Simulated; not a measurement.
**CH₄N (quartet): one geometry, many settings at distance C1–H5 along a hydrogen transfer = 1.414 Å**

Aim: run CH₄N (quartet) at one geometry under a spread of methods and options, and see what each costs and gives.

Method: the settings change from run to run; program: unnamed code, Gaussian basis.

5 further runs of the same task are left out: 3 that didn't finish, 2 set aside as unsound or not needed.

**1. What is computed**

The geometry derives from fragments relaxed apart (PBE0/def2-TZVP) and kept rigid, so it is no stationary point. A hydrogen atom is moved between rigid fragments.

6 atoms, charge 0, spin multiplicity 4.

Atoms are counted from 1 here; the program's logs count them from 0.

Bond lengths: C1–H2 1.090 Å, C1–H3 1.090 Å, C1–H4 1.090 Å, H5–N6 1.284 Å. Angles: H2–C1–H3 109.5°, H2–C1–H4 109.5°, H3–C1–H4 109.5°.

**2. MRCISD+Q(7,5)/STO-3G**

The input, in.yaml:

```yaml
crystal:
  periodic: [false, false, false]
  atoms:
    - {symbol: C, position_ang: [-1.268489, 0.000000, 0.000000]}
    - {symbol: H, position_ang: [-1.631695, 1.027301, 0.000000]}
    - {symbol: H, position_ang: [-1.631695, -0.513650, 0.889668]}
    - {symbol: H, position_ang: [-1.631695, -0.513650, -0.889669]}
    - {symbol: H, position_ang: [0.145511, 0.000000, 0.000000]}
    - {symbol: N, position_ang: [1.429511, 0.000000, 0.000000]}
basis:
  gaussian: {orbitals: STO-3G}
magnetization: {spin_polarized: false, initial_magnetization: 3}
correlation: {method: fic_mrcisd_q, electrons: outside_noble_gas, active_space: {window: {electrons: 7, orbitals: 5}}}
accuracy: high
```

Run with:

```bash
$ dft run in.yaml --threads 1 --pin off --events-out ev --progress --plain --max-ram 2393MiB
```

Output, shortened:

```text
Functional definition: HF
  name "HF"
  cite "Fock, Z. Phys. 61, 126 (1930) doi:10.1007/BF01340294"
  parent pbe
[...]
222 factors; integrals over basis functions are off by at most 3.4e-8 eV
[...]
mean field -2539.94552832 eV, -93.3412765290 hartree, gradient 1.5e-8 eV, S^2 3.750000; 0 other end points of the search recorded, 0 dependent functions left out
reference -2539.94552832 eV, -93.3412765290 hartree; 10, 7 occupied and 4, 7 virtual orbitals, 222 factors
state -2539.94565224 eV, -93.3412810828 hartree
contracted CI cycle   1: correlation 0.00000000 eV, 0.0000000000 hartree, residual 1.14e1 eV
contracted CI cycle   2: correlation -2.56620090 eV, -0.0943061436 hartree, residual 2.70e0 eV
contracted CI cycle   3: correlation -2.72027586 eV, -0.0999682940 hartree, residual 5.94e-1 eV
contracted CI cycle   4: correlation -2.72835476 eV, -0.1002651880 hartree, residual 1.52e-1 eV
contracted CI cycle   5: correlation -2.72887053 eV, -0.1002841422 hartree, residual 3.63e-2 eV
contracted CI cycle   6: correlation -2.72889773 eV, -0.1002851417 hartree, residual 1.07e-2 eV
contracted CI cycle   7: correlation -2.72890016 eV, -0.1002852313 hartree, residual 3.04e-3 eV
contracted CI cycle   8: correlation -2.72890034 eV, -0.1002852376 hartree, residual 7.92e-4 eV
contracted CI cycle   9: correlation -2.72890035 eV, -0.1002852381 hartree, residual 2.15e-4 eV
contracted CI cycle  10: correlation -2.72890035 eV, -0.1002852381 hartree, residual 6.32e-5 eV
contracted CI cycle  11: correlation -2.72890035 eV, -0.1002852381 hartree, residual 1.27e-5 eV
contracted CI cycle  12: correlation -2.72890035 eV, -0.1002852381 hartree, residual 3.91e-6 eV
contracted CI cycle  13: correlation -2.72890035 eV, -0.1002852381 hartree, residual 1.14e-6 eV
state -2539.94565224 eV, -93.3412810828 hartree; corrected -2542.85355169 eV, -93.4481444167 hartree
WARN: 2 active orbitals are nearly empty or full. The corrections depend on them more than the energy does, and are more stable in an active space without them
Total energy: -2542.85355169 eV, -93.4481444167 hartree
```

Run time: 0.78 s. Hardware: 1 thread of Intel Xeon Platinum 8259CL at 2.50GHz, shared host.

From the report: 6 determinants; active occupations 2.00, 2.00, 1.00, 1.00, 1.00. The report marks this result as in doubt.

**3. CCSD/STO-3G**

Edit in.yaml of step 2 so:

```diff
@@ -11,4 +11,4 @@
   gaussian: {orbitals: STO-3G}
-magnetization: {spin_polarized: false, initial_magnetization: 3}
-correlation: {method: fic_mrcisd_q, electrons: outside_noble_gas, active_space: {window: {electrons: 7, orbitals: 5}}}
-accuracy: high
+magnetization: {spin_polarized: true, initial_magnetization: 3}
+hamiltonian: {xc: {name: r2SCAN}}
+correlation: {method: ccsd, electrons: valence}
```

Launched as before.

Output, shortened:

```text
Functional definition: r2SCAN
  name "r2SCAN"
  cite "Furness, Kaplan, Ning, Perdew & Sun, J. Phys. Chem. Lett. 11, 8208 (2020) doi:10.1021/acs.jpclett.0c02405"
  cite "Furness, Kaplan, Ning, Perdew & Sun, J. Phys. Chem. Lett. 11, 9248 (2020) doi:10.1021/acs.jpclett.0c03077"
  parent r2scan
[...]
179 factors; integrals over basis functions are off by at most 3.4e-5 eV
[...]
mean field -2553.43865761 eV, -93.8371398842 hartree, gradient 4.6e-6 eV, S^2 3.761947; 0 other end points of the search recorded, 0 dependent functions left out
2 core orbitals not correlated: weight in the atoms' cores, before any rotation towards them, 1.000 or more for the frozen orbitals, at most 0.000 for the correlated occupied ones
reference -2540.08680239 eV, -93.3464682551 hartree; 8, 5 occupied and 4, 7 virtual orbitals, 179 factors
second order -1.84981571 eV of doubles, -0.12859606 eV of singles
cycle   1  -2.45527081 eV  change   -4.7e-1 eV  update   5.5e-2
[...]
cycle   9  -2.74929950 eV  change    6.7e-6 eV  update   1.4e-5
Total energy: -2542.83610189 eV, -93.4475031481 hartree
```

Wall time 1.5 s (1 thread of Intel Xeon Platinum 8259CL at 2.50GHz, shared host).

From the report: ⟨S²⟩ of the determinant 3.762 (pure quartet: 3.75); correlation -2.7493 eV; T1 0.015; largest double amplitude 0.12. The orbitals are Kohn-Sham ones, so correlation energy and T1 don't compare with those on Hartree-Fock orbitals.

**4. CCSD(T) on UHF/cc-pVDZ**

Edit in.yaml of step 3 so:

```diff
@@ -10,5 +10,6 @@
 basis:
-  gaussian: {orbitals: STO-3G}
+  gaussian: {orbitals: cc-pVDZ}
 magnetization: {spin_polarized: true, initial_magnetization: 3}
-hamiltonian: {xc: {name: r2SCAN}}
-correlation: {method: ccsd, electrons: valence}
+correlation: {method: ccsd_t, electrons: outside_noble_gas}
+scf: {omitted_lower_state_checks: [cluster_reference]}
+output: {forces: true}
```

Same command.

Output, shortened:

```text
Functional definition: HF
  name "HF"
  cite "Fock, Z. Phys. 61, 126 (1930) doi:10.1007/BF01340294"
  parent pbe
[...]
442 factors; integrals over basis functions are off by at most 1.2e-3 eV
[...]
mean field -2571.85206859 eV, -94.5138202569 hartree, gradient 3.0e-6 eV, S^2 3.808142; 0 other end points of the search recorded, 0 dependent functions left out
2 core orbitals not correlated: weight in the atoms' cores, before any rotation towards them, 1.000 or more for the frozen orbitals, at most 0.000 for the correlated occupied ones
reference -2571.85206859 eV, -94.5138202569 hartree; 8, 5 occupied and 38, 41 virtual orbitals, 442 factors
second order -6.68075400 eV of doubles, -0.00000000 eV of singles
cycle   1  -7.49273501 eV  change   -8.1e-1 eV  update   6.3e-2
[...]
cycle  12  -7.83926115 eV  change    1.3e-6 eV  update   1.6e-6
perturbative correction -0.17255214 eV, -0.0063411741 hartree
[...]
Total energy: -2579.86388189 eV, -94.8082489647 hartree
Atom 0 at    -1.268489     0.000000     0.000000 Å, force     1.298851     0.000017     0.000000 eV/Å
Atom 1 at    -1.631695     1.027301     0.000000 Å, force     0.149689     0.617633     0.000000 eV/Å
Atom 2 at    -1.631695    -0.513650     0.889668 Å, force     0.149683    -0.308825     0.534898 eV/Å
Atom 3 at    -1.631695    -0.513650    -0.889669 Å, force     0.149683    -0.308825    -0.534898 eV/Å
Atom 4 at     0.145511     0.000000     0.000000 Å, force    -2.714904    -0.000000    -0.000000 eV/Å
Atom 5 at     1.429511     0.000000     0.000000 Å, force     0.966997     0.000000     0.000000 eV/Å
Dipole moment:    -0.145224    -0.000000     0.000000 e Å
Checks for a lower state left out: cluster_reference
```

It took 6 s on 1 thread of Intel Xeon Platinum 8259CL at 2.50GHz, shared host.

From the report: ⟨S²⟩ of the determinant 3.808 (pure quartet: 3.75); correlation -8.0118 eV; T1 0.015; largest double amplitude 0.06.

**5. CCSD(T) on UHF/def2-mTZVP**

Edit in.yaml of step 4 so:

```diff
@@ -10,6 +10,6 @@
 basis:
-  gaussian: {orbitals: cc-pVDZ}
+  gaussian: {orbitals: def2-mTZVP}
 magnetization: {spin_polarized: true, initial_magnetization: 3}
-correlation: {method: ccsd_t, electrons: outside_noble_gas}
-scf: {omitted_lower_state_checks: [cluster_reference]}
+correlation: {method: ccsd_t, electrons: valence}
+accuracy: high
 output: {forces: true}
```

Same command.

Output, shortened:

```text
Functional definition: HF
  name "HF"
  cite "Fock, Z. Phys. 61, 126 (1930) doi:10.1007/BF01340294"
  parent pbe
[...]
951 factors; integrals over basis functions are off by at most 4.3e-9 eV
[...]
mean field -2572.29893065 eV, -94.5302421345 hartree, gradient 2.7e-8 eV, S^2 3.814151; 0 other end points of the search recorded, 0 dependent functions left out
2 core orbitals not correlated: weight in the atoms' cores, before any rotation towards them, 1.000 or more for the frozen orbitals, at most 0.000 for the correlated occupied ones
reference -2572.29893065 eV, -94.5302421345 hartree; 8, 5 occupied and 40, 43 virtual orbitals, 951 factors
second order -6.32828406 eV of doubles, -0.00000000 eV of singles
cycle   1  -7.04011990 eV  change   -7.1e-1 eV  update   6.8e-2
[...]
cycle  22  -7.42485854 eV  change   8.6e-10 eV  update  8.4e-10
perturbative correction -0.18496160 eV, -0.0067972136 hartree
[...]
Total energy: -2579.90875080 eV, -94.8098978669 hartree
Atom 0 at    -1.268489     0.000000     0.000000 Å, force     0.526285     0.000016    -0.000000 eV/Å
Atom 1 at    -1.631695     1.027301     0.000000 Å, force     0.334436     0.170830    -0.000000 eV/Å
Atom 2 at    -1.631695    -0.513650     0.889668 Å, force     0.334431    -0.085423     0.147954 eV/Å
Atom 3 at    -1.631695    -0.513650    -0.889669 Å, force     0.334431    -0.085423    -0.147954 eV/Å
Atom 4 at     0.145511     0.000000     0.000000 Å, force    -2.436361    -0.000000     0.000000 eV/Å
Atom 5 at     1.429511     0.000000     0.000000 Å, force     0.906777     0.000000    -0.000000 eV/Å
Dipole moment:    -0.215024    -0.000000     0.000000 e Å
```

Wall time 15 s (1 thread of Intel Xeon Platinum 8259CL at 2.50GHz, shared host); peak memory 0.33 GiB.

From the report: ⟨S²⟩ of the determinant 3.814 (pure quartet: 3.75); correlation -7.6098 eV; T1 0.016; largest double amplitude 0.06.

**6. CISD/cc-pVDZ**

Edit in.yaml of step 5 so:

```diff
@@ -10,6 +10,5 @@
 basis:
-  gaussian: {orbitals: def2-mTZVP}
-magnetization: {spin_polarized: true, initial_magnetization: 3}
-correlation: {method: ccsd_t, electrons: valence}
-accuracy: high
-output: {forces: true}
+  gaussian: {orbitals: cc-pVDZ}
+magnetization: {spin_polarized: false, initial_magnetization: 3}
+hamiltonian: {pseudopotentials: {relativity: scalar}}
+correlation: {active_space: {ras: {orbitals: [5, 3, 38], electrons: 13, max_holes: 2, max_particles: 2}, fixed_orbitals: true}}
```

Same command.

Output:

```text
Functional definition: HF
  name "HF"
  cite "Fock, Z. Phys. 61, 126 (1930) doi:10.1007/BF01340294"
  parent pbe
  exchange = exact_x
  correlation = 0
442 factors; integrals over basis functions are off by at most 1.2e-3 eV
mean field evaluation 1: about -2571.0449 eV, gradient 1.8e1 eV
mean field evaluation 2: about -2571.0743 eV, gradient 1.8e1 eV
mean field evaluation 4: about -2572.4276 eV, gradient 2.8e0 eV
mean field evaluation 8: about -2572.5205 eV, gradient 7.3e-1 eV
mean field evaluation 16: about -2572.5433 eV, gradient 9.9e-7 eV
mean field -2572.54327226 eV, -94.5392215230 hartree, gradient 2.0e-6 eV, S^2 3.750000; 0 other end points of the search recorded, 0 dependent functions left out
reference -2572.54327226 eV, -94.5392215230 hartree; 10, 7 occupied and 38, 41 virtual orbitals, 442 factors
state -2580.17426669 eV, -94.8196553958 hartree
Total energy: -2580.17426669 eV, -94.8196553958 hartree
Relativity: scalar
```

It took 22 s on 1 thread of Intel Xeon Platinum 8259CL at 2.50GHz, shared host.

From the report: 240,081 determinants.

**7. CCSD on ROHF/cc-pVDZ**

Edit in.yaml of step 6 so:

```diff
@@ -12,3 +12,3 @@
 magnetization: {spin_polarized: false, initial_magnetization: 3}
-hamiltonian: {pseudopotentials: {relativity: scalar}}
-correlation: {active_space: {ras: {orbitals: [5, 3, 38], electrons: 13, max_holes: 2, max_particles: 2}, fixed_orbitals: true}}
+correlation: {method: ccsd, electrons: valence}
+output: {forces: true}
```

The command is unchanged.

Output, shortened:

```text
Functional definition: HF
  name "HF"
  cite "Fock, Z. Phys. 61, 126 (1930) doi:10.1007/BF01340294"
  parent pbe
[...]
442 factors; integrals over basis functions are off by at most 1.2e-3 eV
[...]
mean field -2571.40582031 eV, -94.4974209349 hartree, gradient 2.0e-6 eV, S^2 3.750000; 0 other end points of the search recorded, 0 dependent functions left out
[...]
2 core orbitals not correlated: weight in the atoms' cores, before any rotation towards them, 1.000 or more for the frozen orbitals, at most 0.000 for the correlated occupied ones
reference -2571.40582031 eV, -94.4974209349 hartree; 8, 5 occupied and 38, 41 virtual orbitals, 442 factors
second order -6.97334562 eV of doubles, -0.19268174 eV of singles
cycle   1  -7.93899450 eV  change   -7.6e-1 eV  update   6.4e-2
[...]
cycle  12  -8.27278004 eV  change    1.2e-6 eV  update   1.5e-6
[...]
Total energy: -2579.67860035 eV, -94.8014399939 hartree
Atom 0 at    -1.268489     0.000000     0.000000 Å, force     1.321944     0.000017     0.000000 eV/Å
Atom 1 at    -1.631695     1.027301     0.000000 Å, force     0.165165     0.574753     0.000000 eV/Å
Atom 2 at    -1.631695    -0.513650     0.889668 Å, force     0.165160    -0.287385     0.497763 eV/Å
Atom 3 at    -1.631695    -0.513650    -0.889669 Å, force     0.165160    -0.287385    -0.497763 eV/Å
Atom 4 at     0.145511     0.000000     0.000000 Å, force    -2.806576    -0.000000    -0.000000 eV/Å
Atom 5 at     1.429511     0.000000     0.000000 Å, force     0.989147     0.000000     0.000000 eV/Å
Dipole moment:    -0.147892    -0.000000    -0.000000 e Å
```

Run time: 4.1 s. Hardware: 1 thread of Intel Xeon Platinum 8259CL at 2.50GHz, shared host.

From the report: correlation -8.2728 eV; T1 0.029; largest double amplitude 0.07.

**8. CCSD/cc-pVDZ**

Edit in.yaml of step 7 so:

```diff
@@ -12,3 +12,5 @@
 magnetization: {spin_polarized: false, initial_magnetization: 3}
-correlation: {method: ccsd, electrons: valence}
+hamiltonian: {xc: {name: r2SCAN}}
+correlation: {method: ccsd, electrons: valence, diis_vectors: 4}
+scf: {lower_state_search: full}
 output: {forces: true}
```

Launched as before.

Output, shortened:

```text
Functional definition: r2SCAN
  name "r2SCAN"
  cite "Furness, Kaplan, Ning, Perdew & Sun, J. Phys. Chem. Lett. 11, 8208 (2020) doi:10.1021/acs.jpclett.0c02405"
  cite "Furness, Kaplan, Ning, Perdew & Sun, J. Phys. Chem. Lett. 11, 9248 (2020) doi:10.1021/acs.jpclett.0c03077"
  parent r2scan
[...]
442 factors; integrals over basis functions are off by at most 1.2e-3 eV
[...]
mean field -2585.28940376 eV, -95.0076332159 hartree, gradient 8.6e-6 eV, S^2 3.750000; 5 other end points of the search recorded, 0 dependent functions left out
2 core orbitals not correlated: weight in the atoms' cores, before any rotation towards them, 1.000 or more for the frozen orbitals, at most 0.000 for the correlated occupied ones
reference -2571.11987715 eV, -94.4869127178 hartree; 8, 5 occupied and 38, 41 virtual orbitals, 442 factors
second order -7.22269480 eV of doubles, -0.41630030 eV of singles
cycle   1  -8.24518278 eV  change   -6.0e-1 eV  update   5.7e-2
[...]
cycle  11  -8.52377104 eV  change   -3.0e-6 eV  update   3.0e-6
[...]
Total energy: -2579.64364820 eV, -94.8001555260 hartree
Atom 0 at    -1.268489     0.000000     0.000000 Å, force     1.293515     0.000015    -0.000000 eV/Å
Atom 1 at    -1.631695     1.027301     0.000000 Å, force     0.167773     0.571905     0.000000 eV/Å
Atom 2 at    -1.631695    -0.513650     0.889668 Å, force     0.167769    -0.285960     0.495294 eV/Å
Atom 3 at    -1.631695    -0.513650    -0.889669 Å, force     0.167769    -0.285960    -0.495294 eV/Å
Atom 4 at     0.145511     0.000000     0.000000 Å, force    -2.754656     0.000001    -0.000000 eV/Å
Atom 5 at     1.429511     0.000000     0.000000 Å, force     0.957830    -0.000001    -0.000000 eV/Å
Dipole moment:    -0.149960    -0.000000    -0.000000 e Å
```

Run time: 12 s. Hardware: 1 thread of Intel Xeon Platinum 8259CL at 2.50GHz, shared host.

From the report: correlation -8.5238 eV; T1 0.022; largest double amplitude 0.06. The orbitals are Kohn-Sham ones, so correlation energy and T1 don't compare with those on Hartree-Fock orbitals.

**9. CISD/cc-pVDZ**

Edit in.yaml of step 8 so:

```diff
@@ -10,7 +10,5 @@
 basis:
-  gaussian: {orbitals: cc-pVDZ}
+  gaussian: {orbitals: cc-pVDZ, fitting: {mean_field: def2-universal-jkfit}}
 magnetization: {spin_polarized: false, initial_magnetization: 3}
-hamiltonian: {xc: {name: r2SCAN}}
-correlation: {method: ccsd, electrons: valence, diis_vectors: 4}
-scf: {lower_state_search: full}
-output: {forces: true}
+correlation: {active_space: {ras: {orbitals: [5, 3, 38], electrons: 13, max_holes: 2, max_particles: 2}, fixed_orbitals: true}}
+accuracy: high
```

The command is unchanged.

Output:

```text
Functional definition: HF
  name "HF"
  cite "Fock, Z. Phys. 61, 126 (1930) doi:10.1007/BF01340294"
  parent pbe
  exchange = exact_x
  correlation = 0
224 factors; integrals over basis functions are off by at most 2.6e-1 eV
mean field evaluation 1: about -2569.9346 eV, gradient 1.8e1 eV
mean field evaluation 2: about -2570.8764 eV, gradient 1.1e1 eV
mean field evaluation 4: about -2571.3616 eV, gradient 8.6e-1 eV
mean field evaluation 8: about -2571.4058 eV, gradient 2.4e-3 eV
mean field -2571.40582034 eV, -94.4974209360 hartree, gradient 1.7e-8 eV, S^2 3.750000; 0 other end points of the search recorded, 0 dependent functions left out
reference -2571.40582034 eV, -94.4974209360 hartree; 10, 7 occupied and 38, 41 virtual orbitals, 224 factors
state -2579.03681021 eV, -94.7778546414 hartree
Total energy: -2579.03681021 eV, -94.7778546414 hartree
```

Run time: 25 s. Hardware: 1 thread of Intel Xeon Platinum 8259CL at 2.50GHz, shared host.

From the report: 240,081 determinants.

**10. The runs in one table**

Where basis and cores are those of an earlier UCCSDT(Q)/cc-pVDZ run (-2579.8979 eV), and the state is the same kind, the miss against it is given. † marks a result that the program doubts.

```csv
level,correlated,functions,energy (eV),from UCCSDT(Q) (meV),time
"MRCISD+Q(7,5)/STO-3G †",outside noble gas,14,-2542.8536,,0.78 s
CCSD/STO-3G (on r2SCAN orbitals),valence,14,-2542.8361,,1.5 s
CCSD(T) on UHF/cc-pVDZ,outside noble gas,48,-2579.8639,34.0,6 s
CCSD(T) on UHF/def2-mTZVP,valence,50,-2579.9088,,15 s
CISD/cc-pVDZ (relativity set),valence,48,-2580.1743,,22 s
CCSD on ROHF/cc-pVDZ,valence,48,-2579.6786,219.3,4.1 s
CCSD/cc-pVDZ (on r2SCAN orbitals),valence,48,-2579.6436,254.2,12 s
CISD/cc-pVDZ,outside noble gas,48,-2579.0368,861.1,25 s
```

**11. Results**

| quantity | value |
| --- | --- |
| runs | 8 |
| quickest | MRCISD+Q(7,5)/STO-3G †, 0.78 s |
| slowest | CISD/cc-pVDZ, 25 s |

What this shows: Total energies in different bases, with other cores or another treatment of relativity can't be set against each other. CISD/cc-pVDZ took 32 times as long as MRCISD+Q(7,5)/STO-3G †; the jobs differ in more than the method. Among the correlated runs with a miss given, it spans +34 to +861 meV. Cores frozen from Kohn-Sham orbitals shift the total energy.
